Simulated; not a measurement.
System: HO, charge 0, doublet. HO (SMILES [OH], doublet).
B3LYP-D3(BJ)/def2-TZVP minimum from the program:
```
O
H 1 0.9767
```
Charge 0, spin multiplicity 2.

Total energies in hartree. UHF or UKS for unpaired electrons; spin-orbit terms are left out. Cores are frozen in correlated methods. No relativity. For partners of very few electrons the exact lower level stands in for a higher one.

| species | HF/cc-pVTZ | CCSD(T)/cc-pVTZ | HF/cc-pVQZ | CCSD(T)/cc-pVQZ | CCSD(T)/cc-pV5Z | CCSDT(Q)/cc-pV5Z |
|---|---|---|---|---|---|---|
| 1: HO (SMILES [OH], doublet) | -75.41896 | -75.63769 | -75.42557 | -75.66159 | -75.66958 | -75.67007 |
| 2: O (triplet) | -74.81176 | -74.97396 | -74.81729 | -74.99357 | -75.00011 | -75.00049 |
| 3: H (doublet) | -0.49981 | -0.49981 | -0.49995 | -0.49995 | -0.49999 | -0.49999 |

Work out the enthalpy of formation at 298 K (by atomisation, with harmonic B3LYP-D3(BJ) thermal terms and the atoms' measured values of the G2/97 table; no spin-orbit terms) in kJ/mol: take Hartree-Fock from cc-pVQZ, extrapolate the CCSD(T) correlation energy as X^-3 (X = 3, 4), and add CCSDT(Q) - CCSD(T) in cc-pV5Z. The further terms named in the bracket sum to +0.18470 hartree. 1 hartree = 2625.5 kJ/mol.


Species 1: correlation (64·(-0.23602) - 27·(-0.21873))/37 = -0.24864; step -0.00049; E1 = -75.42557 + (-0.24864) + (-0.00049) = -75.67470
Species 2: correlation (64·(-0.17628) - 27·(-0.16220))/37 = -0.18655; step -0.00038; E2 = -74.81729 + (-0.18655) + (-0.00038) = -75.00422
Species 3: correlation (64·(0.00000) - 27·(0.00000))/37 = 0.00000; step +0.00000; E3 = -0.49995 + (0.00000) + (+0.00000) = -0.49995
+1·E1 -1·E2 -1·E3 +0.18470 = 0.01417 hartree = 37.2 kJ/mol. Measured: 9.4 kcal/mol, 39.3 kJ/mol (G2/97 table in ASE (Curtiss et al.)); atomic spin-orbit terms, which the calculations lack, would raise the computed value, but the spin-orbit lowering of OH itself (²Π) largely cancels them. The composite differs from it by -2.1 kJ/mol; core, relativistic and spin-orbit terms are not in it. Most of this difference lies in the reference: the G2/97 value for OH is an old one, which later measurements revised downward.
